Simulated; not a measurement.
Computed properties of LuIr2

LuIr$_{2}$ (cubic Laves (MgCu2 type), Fd-3m), a = b = c = 7.4262 Å, α = β = γ = 90.00°; the cell used has 6 atoms.

Space group Fd-3m (No. 227), cubic Laves (MgCu2 type); conventional cell a = b = c = 7.426 Å, α = β = γ = 90.00°.

Method: the unnamed program at the PBEsol level (PAW). Structure relaxed to zero pressure with the same functional. Other levels are named where they apply.

Cell and energy:

```
Item                                                          Result
-----------------------------------------------------  -------------
Volume per atom                                             17.06 Å³
Density                                                  18.14 g/cm³
Formation energy from the elements (no fitted shifts)  -0.78 eV/atom
```

Electronic structure:

```
Item                                                                         Value
------------------------------------  --------------------------------------------
Electronic character                                             metallic (no gap)
Density of states at the Fermi level  0.50 states/eV per atom (mean over ±0.08 eV)
Gap with spin–orbit coupling                                       none (metallic)
```

Mechanics:

```
Property                             Result
----------------------------------  -------
Bulk modulus (Birch–Murnaghan fit)  228 GPa
Pressure derivative B′                  4.6
```

Charges:

```
Item                         Result
-------------  --------------------
Bader charges  Ir -0.79, Lu +1.59 e
```

Measured values beside these (the calculation is for a static lattice, so differences also hold thermal and zero-point effects unless the basis says static lattice):

```tsv
quantity	measured	PBEsol	basis and source
ΔH_f (eV/atom)	-0.74	-0.78	room temperature; 298 K; as given in Amanda Wang, Ryan Kingsbury, Matthew McDermott et al., Scientific Reports (2021), doi:10.1038/s41598-021-94550-5
```

The workflow started from an entry of the Crystallography Open Database (COD). Its standing as an ambient phase is unchecked. The cell was relaxed with PBEsol under the symmetry of its start; whether a distortion lowers the energy is not shown. The run is not spin-polarised. The references are the lowest solids computed at this level, not always the standard phases. Scalar-relativistic: spin–orbit coupling is off unless named, which matters more the heavier the elements.

Potentials: the later of the program's two PAW sets.
